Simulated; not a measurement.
PbCl₂ (Pnma, No. 62), treated with rVV10 (plane waves, PAW).

Settings: plane-wave cutoff 520 eV, 8×6×4 k mesh (along the axes of the cell as run), Fermi–Dirac smearing 0.01 eV, scalar-relativistic PAW data made under PBE.

The cell is scaled about its equilibrium volume:

Shape and atoms are relaxed at each volume.

```
V (Å³/atom)  P (GPa)  direct gap at Γ (eV)  smallest gap on the k mesh (eV)
-----------  -------  --------------------  -------------------------------
25.544          1.53                 4.028                            3.634
26.077          0.70                 4.057                            3.653
26.609          0.00                 4.085                            3.669
27.141         -0.61                 4.098                            3.682
27.673         -1.12                 4.112                            3.683
```

The fundamental gap (3.64 eV at the equilibrium volume, with added k points) lies elsewhere than Γ–Γ.

Measured, for comparison: band gap 4.86 eV (temperature not stated, no zero-point or thermal correction; as tabulated in Jishi et al. (2016), arXiv:1606.03425).

Note: the bulk modulus comes from volumes at which shape and atoms were relaxed.

Spin–orbit coupling is not included; with these elements it can move the gap by several tenths of an eV or more.
